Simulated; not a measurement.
For rock-salt LiI, PBE+SOC (plane waves, PAW) gives:

* **lattice constant a**: 6.023 Å
* **bulk modulus B0**: 19.6 GPa
* **band gap at the measured cell**: 3.92 eV

Q: What does r²SCAN (PAW) give for the same quantities?

A: 
- lattice constant a: 6.019 Å (drops by 0.1 %)
- bulk modulus: 20.8 GPa (grows by 6.1 %)
- band gap at the measured cell: 5.00 eV (goes up by 1.08 eV)

For comparison: bulk modulus 24 GPa (measured, 0 K, extrapolated to 0 K; as tabulated in Doll and Stoll (1998), arXiv:cond-mat/9801031); band gap 6.4 eV (measured, temperature not stated, no zero-point or thermal correction, our sources range from 6.10 to 6.40; as tabulated in Aguado et al. (1998), arXiv:cond-mat/9809176).

Changes are worked out from the printed values.

Unless a cell is named, each level is at its own relaxed cell (PBE+SOC 27.31, r²SCAN 27.25 Å³/atom).

Levels without +SOC have no spin–orbit coupling; where heavier elements are present it shifts gaps, mostly down, and can invert bands. Density-functional gaps are differences of (generalised) Kohn–Sham levels.

The program's density-functional and Hartree–Fock values are scalar-relativistic unless marked +SOC, with PAW data made under PBE.
